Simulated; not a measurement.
# The nitrogen atom (quartet): density functionals in def2-SVPD

Aim: run the nitrogen atom (quartet) with a set of functionals in one basis and compare levels, spin and time.

The runs use an electronic-structure code, Gaussian basis; def2-SVPD, all electrons in the functionals, frozen cores in the correlation of double hybrids and RPA.

To be run: SPW92, PBE, BLYP, revPBE, r2SCAN, B97M-V, PBE0, B3LYP, r2SCANh, r2SCAN0, BHLYP, CAM-B3LYP, wB97X-V, wB97M-V, HSE06, B2PLYP, PBE-QIDH, RPA-PBE.

### Step 1. The atom

A free atom, in its lowest state of this spin that the program finds.

1 atom, charge 0, spin multiplicity 4.

No dispersion term is added; B97M-V, wB97X-V, wB97M-V hold VV10 nonlocal correlation. B3LYP takes the VWN-RPA correlation. HSE06 is the plane-wave form.

### Step 2. SPW92 (unrestricted)

The input, in.yaml:

```yaml
crystal:
  periodic: [false, false, false]
  atoms:
    - {symbol: N, position_ang: [0.000000, 0.000000, 0.000000]}
basis:
  gaussian: {orbitals: def2-SVPD}
magnetization: {spin_polarized: true, initial_magnetization: 3}
hamiltonian: {xc: {name: SPW92}}
```

The run is started by

```
$ dft run in.yaml --threads 1 --pin off --events-out ev --progress --plain --max-ram 2393MiB
```

Standard output:

```text
Functional definition: SPW92
  name "SPW92"
  cite "Dirac, Proc. Camb. Phil. Soc. 26, 376 (1930) doi:10.1017/S0305004100016108"
  cite "Slater, Phys. Rev. 81, 385 (1951) doi:10.1103/PhysRev.81.385"
  cite "Perdew & Wang, Phys. Rev. B 45, 13244 (1992) doi:10.1103/PhysRevB.45.13244"
  exchange = slater_x
  correlation = pw_c
164 factors; their error is unknown
mean field evaluation 1: about -1471.0065 eV, gradient 6.1e0 eV
mean field evaluation 2: about -1471.0751 eV, gradient 4.9e0 eV
mean field evaluation 4: about -1471.1977 eV, gradient 1.0e-2 eV
mean field evaluation 8: about -1471.1896 eV, gradient 3.2e-5 eV
mean field -1471.18955726 eV, -54.0652190212 hartree, gradient 3.2e-5 eV, S^2 3.753602; 0 other end points of the search recorded, 0 dependent functions left out
reference -1471.18957198 eV, -54.0652195623 hartree; 5, 2 occupied and 15, 18 virtual orbitals, 164 factors
Total energy: -1471.18957198 eV, -54.0652195623 hartree
```

It took 0.09 s on 1 thread of Intel Xeon 6975P-C, shared host.

From the report: ⟨S²⟩ of the determinant 3.754 (pure quartet: 3.75).

### Step 3. PBE (unrestricted)

Edit in.yaml of step 2 so:

```diff
@@ -7,2 +7,3 @@
 magnetization: {spin_polarized: true, initial_magnetization: 3}
-hamiltonian: {xc: {name: SPW92}}
+hamiltonian: {xc: {name: PBE}}
+output: {orbitals: {seedname: orbitals}}
```

Same command.

Standard output:

```text
Functional definition: PBE
  name "PBE"
  cite "Perdew, Burke & Ernzerhof, Phys. Rev. Lett. 77, 3865 (1996) doi:10.1103/PhysRevLett.77.3865"
  parent pbe
  parameter kappa = 0.804
  parameter beta = 0.06672455060314922
  exchange = pbe_x(kappa = kappa, mu = beta*pi^2/3)
  correlation = pbe_c(beta = beta)
164 factors; their error is unknown
mean field evaluation 1: about -1481.9482 eV, gradient 6.3e0 eV
mean field evaluation 2: about -1482.0301 eV, gradient 4.9e0 eV
mean field evaluation 4: about -1482.1513 eV, gradient 4.1e-3 eV
mean field evaluation 8: about -1482.1429 eV, gradient 3.9e-5 eV
mean field -1482.14292572 eV, -54.4677478875 hartree, gradient 3.9e-5 eV, S^2 3.752861; 0 other end points of the search recorded, 0 dependent functions left out
reference -1482.14294172 eV, -54.4677484758 hartree; 5, 2 occupied and 15, 18 virtual orbitals, 164 factors
Total energy: -1482.14294172 eV, -54.4677484758 hartree
```

Wall time 0.12 s (1 thread of Intel Xeon 6975P-C, shared host).

From the report: ⟨S²⟩ of the determinant 3.753 (pure quartet: 3.75).

### Step 4. BLYP (unrestricted)

Edit in.yaml of step 3 so:

```diff
@@ -7,3 +7,2 @@
 magnetization: {spin_polarized: true, initial_magnetization: 3}
-hamiltonian: {xc: {name: PBE}}
-output: {orbitals: {seedname: orbitals}}
+hamiltonian: {xc: {name: BLYP}}
```

Same command.

Standard output:

```text
Functional definition: BLYP
  name "BLYP"
  cite "Becke, Phys. Rev. A 38, 3098 (1988) doi:10.1103/PhysRevA.38.3098"
  cite "Lee, Yang & Parr, Phys. Rev. B 37, 785 (1988) doi:10.1103/PhysRevB.37.785"
  parameter beta = 0.0042
  parameter a = 0.04918
  parameter b = 0.132
  parameter c = 0.2533
  parameter d = 0.349
  exchange = b88_x(beta = beta)
  correlation = lyp_c(a = a, b = b, c = c, d = d)
164 factors; their error is unknown
mean field evaluation 1: about -1483.4229 eV, gradient 6.9e0 eV
mean field evaluation 2: about -1483.5052 eV, gradient 5.6e0 eV
mean field evaluation 4: about -1483.6651 eV, gradient 4.7e-3 eV
mean field evaluation 8: about -1483.6568 eV, gradient 4.7e-5 eV
mean field -1483.65684269 eV, -54.5233833101 hartree, gradient 4.7e-5 eV, S^2 3.753334; 0 other end points of the search recorded, 0 dependent functions left out
reference -1483.65699335 eV, -54.5233888469 hartree; 5, 2 occupied and 15, 18 virtual orbitals, 164 factors
Total energy: -1483.65699335 eV, -54.5233888469 hartree
```

It took 0.12 s on 1 thread of Intel Xeon 6975P-C, shared host.

From the report: ⟨S²⟩ of the determinant 3.753 (pure quartet: 3.75).

### Step 5. revPBE (unrestricted)

Edit in.yaml of step 4 so:

```diff
@@ -7,2 +7,2 @@
 magnetization: {spin_polarized: true, initial_magnetization: 3}
-hamiltonian: {xc: {name: BLYP}}
+hamiltonian: {xc: {name: revPBE}}
```

Same command.

Standard output:

```text
Functional definition: revPBE
  name "revPBE"
  cite "Zhang & Yang, Phys. Rev. Lett. 80, 890 (1998) doi:10.1103/PhysRevLett.80.890"
  cite "Perdew, Burke & Ernzerhof, Phys. Rev. Lett. 77, 3865 (1996) doi:10.1103/PhysRevLett.77.3865"
  parameter kappa = 1.245
  parameter beta = 0.06672455060314922
  exchange = pbe_x(kappa = kappa, mu = beta*pi^2/3)
  correlation = pbe_c(beta = beta)
164 factors; their error is unknown
mean field evaluation 1: about -1483.4784 eV, gradient 6.1e0 eV
mean field evaluation 2: about -1483.5612 eV, gradient 4.6e0 eV
mean field evaluation 4: about -1483.6703 eV, gradient 5.5e-3 eV
mean field evaluation 8: about -1483.6619 eV, gradient 3.2e-5 eV
mean field -1483.66194959 eV, -54.5235709854 hartree, gradient 3.2e-5 eV, S^2 3.753064; 0 other end points of the search recorded, 0 dependent functions left out
reference -1483.66196956 eV, -54.5235717191 hartree; 5, 2 occupied and 15, 18 virtual orbitals, 164 factors
Total energy: -1483.66196956 eV, -54.5235717191 hartree
```

Run time: 0.15 s. Hardware: 1 thread of Intel Xeon 6975P-C, shared host.

From the report: ⟨S²⟩ of the determinant 3.753 (pure quartet: 3.75).

### Step 6. r2SCAN (unrestricted)

Edit in.yaml of step 5 so:

```diff
@@ -7,2 +7,2 @@
 magnetization: {spin_polarized: true, initial_magnetization: 3}
-hamiltonian: {xc: {name: revPBE}}
+hamiltonian: {xc: {name: r2SCAN}}
```

Launched as before.

Standard output:

```text
Functional definition: r2SCAN
  name "r2SCAN"
  cite "Furness, Kaplan, Ning, Perdew & Sun, J. Phys. Chem. Lett. 11, 8208 (2020) doi:10.1021/acs.jpclett.0c02405"
  cite "Furness, Kaplan, Ning, Perdew & Sun, J. Phys. Chem. Lett. 11, 9248 (2020) doi:10.1021/acs.jpclett.0c03077"
  parent r2scan
  parameter k0 = 0.174
  parameter k1 = 0.065
  parameter a1 = 4.9479
  exchange = r2scan_x(k0 = k0, k1 = k1, a1 = a1)
  correlation = r2scan_c
164 factors; their error is unknown
mean field evaluation 1: about -1483.3503 eV, gradient 5.0e0 eV
mean field evaluation 2: about -1483.4287 eV, gradient 3.0e0 eV
mean field evaluation 4: about -1483.4745 eV, gradient 5.9e-2 eV
mean field evaluation 8: about -1483.4627 eV, gradient 1.3e-3 eV
mean field -1483.46267297 eV, -54.5162477047 hartree, gradient 2.6e-5 eV, S^2 3.755578; 0 other end points of the search recorded, 0 dependent functions left out
reference -1483.46267649 eV, -54.5162478338 hartree; 5, 2 occupied and 15, 18 virtual orbitals, 164 factors
Total energy: -1483.46267649 eV, -54.5162478338 hartree
```

Wall time 0.27 s (1 thread of Intel Xeon 6975P-C, shared host).

From the report: ⟨S²⟩ of the determinant 3.756 (pure quartet: 3.75).

### Step 7. B97M-V (unrestricted)

Edit in.yaml of step 6 so:

```diff
@@ -7,2 +7,2 @@
 magnetization: {spin_polarized: true, initial_magnetization: 3}
-hamiltonian: {xc: {name: r2SCAN}}
+hamiltonian: {xc: {name: B97M-V}}
```

Launched as before.

Standard output, shortened:

```text
Functional definition: B97M-V
  name "B97M-V"
  cite "Mardirossian & Head-Gordon, J. Chem. Phys. 142, 074111 (2015) doi:10.1063/1.4907719"
  cite "Becke, J. Chem. Phys. 107, 8554 (1997) doi:10.1063/1.475007"
  cite "Vydrov & Van Voorhis, J. Chem. Phys. 133, 244103 (2010) doi:10.1063/1.3521275"
  # Of w^i u^j: cxij and so on, Table III.
[...]
  gx(w, u) = cx00 + cx01*u + cx02*u^2 + (cx10 + cx11*u)*w
  gss(w, u) = css00 + css02*u^2 + css10*w + (css32*w^3 + css42*w^4)*u^2
  gos(w, u) = cos00 + cos01*u + cos03*u^3 + cos10*w + cos32*w^3*u^2
[...]
      + integral(e_c_pw_mod_opposite_spin*gos(b97_w_opposite, b97_u_opposite)) + vv10(b, c)
164 factors; their error is unknown
[...]
mean field -1483.89749961 eV, -54.5322272889 hartree, gradient 4.8e-6 eV, S^2 3.757675; 0 other end points of the search recorded, 0 dependent functions left out
reference -1483.89751496 eV, -54.5322278529 hartree; 5, 2 occupied and 15, 18 virtual orbitals, 164 factors
Total energy: -1483.89751496 eV, -54.5322278529 hartree
```

Run time: 0.27 s. Hardware: 1 thread of Intel Xeon 6975P-C, shared host.

From the report: ⟨S²⟩ of the determinant 3.758 (pure quartet: 3.75).

### Step 8. PBE0 (unrestricted)

Edit in.yaml of step 7 so:

```diff
@@ -7,2 +7,3 @@
 magnetization: {spin_polarized: true, initial_magnetization: 3}
-hamiltonian: {xc: {name: B97M-V}}
+hamiltonian: {xc: {name: PBE0}}
+output: {orbitals: {seedname: orbitals}}
```

The command is unchanged.

Standard output:

```text
Functional definition: PBE0
  name "PBE0"
  cite "Adamo & Barone, J. Chem. Phys. 110, 6158 (1999) doi:10.1063/1.478522"
  cite "Perdew, Burke & Ernzerhof, Phys. Rev. Lett. 77, 3865 (1996) doi:10.1103/PhysRevLett.77.3865"
  parent pbe
  parameter a = 0.25
  parameter kappa = 0.804
  parameter beta = 0.06672455060314922
  exchange = (1 - a)*pbe_x(kappa = kappa, mu = beta*pi^2/3) + a*exact_x
  correlation = pbe_c(beta = beta)
164 factors; their error is unknown
mean field evaluation 1: about -1482.3945 eV, gradient 4.0e0 eV
mean field evaluation 2: about -1482.4538 eV, gradient 1.9e0 eV
mean field evaluation 4: about -1482.4730 eV, gradient 9.4e-2 eV
mean field evaluation 8: about -1482.4734 eV, gradient 2.8e-4 eV
mean field -1482.47338653 eV, -54.4798920984 hartree, gradient 9.8e-7 eV, S^2 3.753496; 0 other end points of the search recorded, 0 dependent functions left out
reference -1482.47339783 eV, -54.4798925136 hartree; 5, 2 occupied and 15, 18 virtual orbitals, 164 factors
Total energy: -1482.47339783 eV, -54.4798925136 hartree
```

It took 0.12 s on 1 thread of Intel Xeon 6975P-C, shared host.

From the report: ⟨S²⟩ of the determinant 3.753 (pure quartet: 3.75).

### Step 9. B3LYP (unrestricted)

Edit in.yaml of step 8 so:

```diff
@@ -7,3 +7,2 @@
 magnetization: {spin_polarized: true, initial_magnetization: 3}
-hamiltonian: {xc: {name: PBE0}}
-output: {orbitals: {seedname: orbitals}}
+hamiltonian: {xc: {name: B3LYP}}
```

Launched as before.

Standard output:

```text
Functional definition: B3LYP
  name "B3LYP"
  cite "Stephens, Devlin, Chabalowski & Frisch, J. Phys. Chem. 98, 11623 (1994) doi:10.1021/j100096a001"
  cite "Becke, Phys. Rev. A 38, 3098 (1988) doi:10.1103/PhysRevA.38.3098"
  cite "Lee, Yang & Parr, Phys. Rev. B 37, 785 (1988) doi:10.1103/PhysRevB.37.785"
  cite "Vosko, Wilk & Nusair, Can. J. Phys. 58, 1200 (1980) doi:10.1139/p80-159"
  parameter a0 = 0.2
  parameter ax = 0.72
  parameter ac = 0.81
  exchange = (1 - a0 - ax)*slater_x + ax*b88_x + a0*exact_x
  correlation = (1 - ac)*vwn_rpa_c + ac*lyp_c
164 factors; their error is unknown
mean field evaluation 1: about -1483.9639 eV, gradient 4.9e0 eV
mean field evaluation 2: about -1484.0400 eV, gradient 2.8e0 eV
mean field evaluation 4: about -1484.0798 eV, gradient 7.3e-2 eV
mean field evaluation 8: about -1484.0785 eV, gradient 5.1e-5 eV
mean field -1484.07851874 eV, -54.5388796190 hartree, gradient 5.1e-5 eV, S^2 3.753962; 0 other end points of the search recorded, 0 dependent functions left out
reference -1484.07863645 eV, -54.5388839450 hartree; 5, 2 occupied and 15, 18 virtual orbitals, 164 factors
Total energy: -1484.07863645 eV, -54.5388839450 hartree
```

It took 0.12 s on 1 thread of Intel Xeon 6975P-C, shared host.

From the report: ⟨S²⟩ of the determinant 3.754 (pure quartet: 3.75).

### Step 10. r2SCANh (unrestricted)

Edit in.yaml of step 9 so:

```diff
@@ -7,2 +7,2 @@
 magnetization: {spin_polarized: true, initial_magnetization: 3}
-hamiltonian: {xc: {name: B3LYP}}
+hamiltonian: {xc: {name: r2SCANh}}
```

Same command.

Standard output:

```text
Functional definition: r2SCANh
  name "r2SCANh"
  cite "Bursch, Neugebauer, Ehlert & Grimme, J. Chem. Phys. 156, 134105 (2022) doi:10.1063/5.0086040"
  cite "Furness, Kaplan, Ning, Perdew & Sun, J. Phys. Chem. Lett. 11, 8208 (2020) doi:10.1021/acs.jpclett.0c02405"
  cite "Furness, Kaplan, Ning, Perdew & Sun, J. Phys. Chem. Lett. 11, 9248 (2020) doi:10.1021/acs.jpclett.0c03077"
  parent r2scan
  parameter a = 0.1
  parameter k0 = 0.174
  parameter k1 = 0.065
  parameter a1 = 4.9479
  exchange = (1 - a)*r2scan_x(k0 = k0, k1 = k1, a1 = a1) + a*exact_x
  correlation = r2scan_c
164 factors; their error is unknown
mean field evaluation 1: about -1483.3868 eV, gradient 4.3e0 eV
mean field evaluation 2: about -1483.4507 eV, gradient 2.2e0 eV
mean field evaluation 4: about -1483.4760 eV, gradient 7.2e-2 eV
mean field evaluation 8: about -1483.4679 eV, gradient 1.4e-3 eV
mean field -1483.46790784 eV, -54.5164400823 hartree, gradient 3.1e-5 eV, S^2 3.755701; 0 other end points of the search recorded, 0 dependent functions left out
reference -1483.46791104 eV, -54.5164402000 hartree; 5, 2 occupied and 15, 18 virtual orbitals, 164 factors
Total energy: -1483.46791104 eV, -54.5164402000 hartree
```

Wall time 0.27 s (1 thread of Intel Xeon 6975P-C, shared host).

From the report: ⟨S²⟩ of the determinant 3.756 (pure quartet: 3.75).

(Continued in part 2 of 2.)
